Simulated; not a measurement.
# AlLiH₂ (singlet): trial inputs and their diagnosis

2 inputs are run for AlLiH₂ (singlet) as typed; the log has to tell whether the result can be used and what must change.

Program: an electronic-structure code, Gaussian basis. Level of theory: the settings change from run to run. These are calculated values, not measurements.

17 further runs of the same task are left out: 8 for a known fault of the program, 3 that didn't finish, 6 set aside as unsound or not needed. Runs told in other sessions of the task aren't counted.

## 1. The system

The geometry is a PBE0/def2-TZVP stationary point (not a proven minimum).

4 atoms, charge 0, spin multiplicity 1.

Atoms are counted from 1 here; the program's logs count them from 0.

Bond lengths: Al1–H3 1.618 Å, Al1–H4 1.618 Å. Angles: H3–Al1–H4 107.9°.

## 2. Input 1

File in.yaml:

```yaml
crystal:
  periodic: [false, false, false]
  atoms:
    - {symbol: Al, position_ang: [0.000000, 0.000000, 0.241436]}
    - {symbol: Li, position_ang: [0.000000, 0.000000, -1.155029]}
    - {symbol: H, position_ang: [0.000000, 0.692121, 0.745451]}
    - {symbol: H, position_ang: [0.000000, -0.692121, 0.745451]}
basis:
  gaussian: {orbitals: def2-SVP}
magnetization: {spin_polarized: false}
hamiltonian: {xc: hf}
accuracy: high
output: {orbitals: {seedname: orbitals}}
```

The run is started by

```bash
$ dft run in.yaml --threads 1 --pin off --events-out ev --progress --plain --max-ram 2393MiB
```

Standard output:

```text
Functional definition: HF
  name "HF"
  cite "Fock, Z. Phys. 61, 126 (1930) doi:10.1007/BF01340294"
  parent pbe
  exchange = exact_x
  correlation = 0
750 factors; integrals over basis functions are off by at most 3.9e-9 eV
mean field evaluation 1: about -6779.3903 eV, gradient 1.1e1 eV
mean field evaluation 2: about -6779.4029 eV, gradient 1.1e1 eV
mean field evaluation 4: about -6779.8813 eV, gradient 5.4e-1 eV
mean field evaluation 8: about -6779.8844 eV, gradient 6.0e-7 eV
mean field evaluation 16: about -6780.2299 eV, gradient 2.9e-2 eV
mean field evaluation 32: about -6779.6148 eV, gradient 5.9e0 eV
mean field -6780.22986308 eV, -249.1688516634 hartree, gradient 2.8e-8 eV, S^2 0.000000; 1 other end points of the search recorded, 0 dependent functions left out
reference -6780.22986308 eV, -249.1688516634 hartree; 9, 9 occupied and 28, 28 virtual orbitals, 750 factors
Total energy: -6780.22986308 eV, -249.1688516634 hartree
```

It took 0.36 s on 1 thread of Intel Xeon at 2.60GHz, shared host.

Diagnosis: The run converged, which proves nothing about the input. The coordinates are scaled by the bohr-ångström factor. The shortest distance is 0.86 Å, against 1.62 Å in the geometry of step 1. Its energy belongs to another geometry. Cure: restore the coordinates in ångström.

## 3. Input 2

File in.yaml:

```yaml
crystal:
  periodic: [false, false, false]
  atoms:
    - {symbol: Al, position_ang: [0.000000, 0.300000, -2.182594]}
    - {symbol: Li, position_ang: [0.000000, 0.000000, -2.182594]}
    - {symbol: H, position_ang: [0.000000, 1.307862, 1.408637]}
    - {symbol: H, position_ang: [0.000000, -1.307862, 1.408637]}
basis:
  gaussian: {orbitals: def2-mTZVP}
magnetization: {spin_polarized: false}
correlation: {method: bccd_t, electrons: outside_noble_gas}
```

Launched as before.

Standard output, cut to the lines that bear on the results:

```text
Functional definition: HF
  name "HF"
  cite "Fock, Z. Phys. 61, 126 (1930) doi:10.1007/BF01340294"
  parent pbe
[...]
373 factors; integrals over basis functions are off by at most 2.7e-4 eV
[...]
mean field -6325.50552447 eV, -232.4580404427 hartree, gradient 2.3e-6 eV, S^2 0.000000; 11 other end points of the search recorded, 0 dependent functions left out; unrestricted orbitals would lower it
[...]
determinant -6325.50552447 eV, -232.4580404427 hartree, with singles and doubles -6330.72839816 eV, -232.6499775105 hartree
determinant -6325.35675630 eV, -232.4525733132 hartree, with singles and doubles -6331.35272846 eV, -232.6729212260 hartree
determinant -6322.65341932 eV, -232.3532275118 hartree, with singles and doubles -6329.59057273 eV, -232.6081631971 hartree
determinant -6322.46108146 eV, -232.3461592256 hartree, with singles and doubles -6329.69988015 eV, -232.6121801710 hartree
determinant -6322.01326405 eV, -232.3297022393 hartree, with singles and doubles -6329.92091254 eV, -232.6203029613 hartree
unrestricted determinant -6331.35803475 eV, -232.6731162284 hartree, S^2 2.0498
6 core orbitals not correlated: weight in the atoms' cores, before any rotation towards them, 0.404 or more for the frozen orbitals, at most 0.017 for the correlated occupied ones
reference -6325.35675630 eV, -232.4525733132 hartree; 3, 3 occupied and 27, 27 virtual orbitals, 373 factors
second order -3.28982603 eV of doubles, -0.00000000 eV of singles
cycle   1  -4.06036532 eV  change    -1.4e0 eV  update   2.1e-1
[...]
cycle  23  -6.06520238 eV  change   -5.5e-8 eV  update   9.2e-7
perturbative correction -0.08675352 eV, -0.0031881329 hartree
WARN: these amplitudes may be one of several solutions (largest doubles amplitude 0.67, level shift 2.45 eV)
WARN: in the space of 8 natural orbitals, full CI finds another state of this spin 0.934 eV below this run's state, or below the method's energy where it doesn't find this run's state
Total energy: -6331.50871219 eV, -232.6786535224 hartree
```

Wall time 2.4 s (1 thread of Intel Xeon at 2.60GHz, shared host).

**Diagnosis.** The run converged, which proves nothing about the input. One atom lies on top of another. The shortest distance is 0.30 Å, against 1.62 Å in the geometry of step 1. Its energy belongs to another geometry. Cure: restore its position.

## 4. How the runs ended

```csv
input,level,ended,cause,time
1,HF/def2-SVP,converged,the coordinates are scaled by the bohr-ångström factor,0.36 s
2,BCCD(T) on RHF/def2-mTZVP,converged,one atom lies on top of another,2.4 s
```

2 converged. The input that converges on a wrong geometry or spin is the dangerous one: no error points at it, so geometry and ⟨S²⟩ have to be checked.
